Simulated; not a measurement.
Ga₃Co in space group P4_2/mnm (No. 136; Ga on 4c, Ga on 8j, Co on 4g), DFT-r²SCAN with PAW potentials, all energies at zero smearing, with the estimated change up to a 700 eV cutoff added, with one set of potentials and settings (totals compare only within such a set). Cell of 16 atoms (12 Ga, 4 Co): -66012.500 eV.

```json
[
 {"element": "Ga", "reference phase": "Cmce, 4 atoms in the cell", "E (eV/atom)": "-3790.2722"},
 {"element": "Co", "reference phase": "Fm-3m, 1 atoms in the cell, spin-polarised", "E (eV/atom)": "-5131.5563"}
]
```

Formation energy per atom, worked out: (-66012.500 − 12×(-3790.2722) − 4×(-5131.5563))/16 = -0.188 eV/atom (-18 kJ per mol of atoms), at 0 K, without zero-point energy or fitted corrections.

Measured, for comparison: ΔH_f (eV/atom) -0.30 [room temperature; 298 K; as given in Amanda Wang, Ryan Kingsbury, Matthew McDermott et al., Scientific Reports (2021), doi:10.1038/s41598-021-94550-5] against -0.19. The calculation is for a static lattice.

The workflow started from a Materials Project entry (that database holds measured and hypothetical structures alike); the Crystallography Open Database files this formula in space group No. 136, but the cells were not matched. Whether it is the stable phase at ambient conditions was not checked. Symmetry was held in the r²SCAN relaxation; whether a distortion lowers the energy is not shown. The run is not spin-polarised. The references are the lowest solids computed at this level, not always the standard phases.

Potentials: the earlier of the program's two PAW sets. The files were generated under PBE; for other functionals the program regenerates the frozen cores, and for LDA and PBEsol the local potential too.
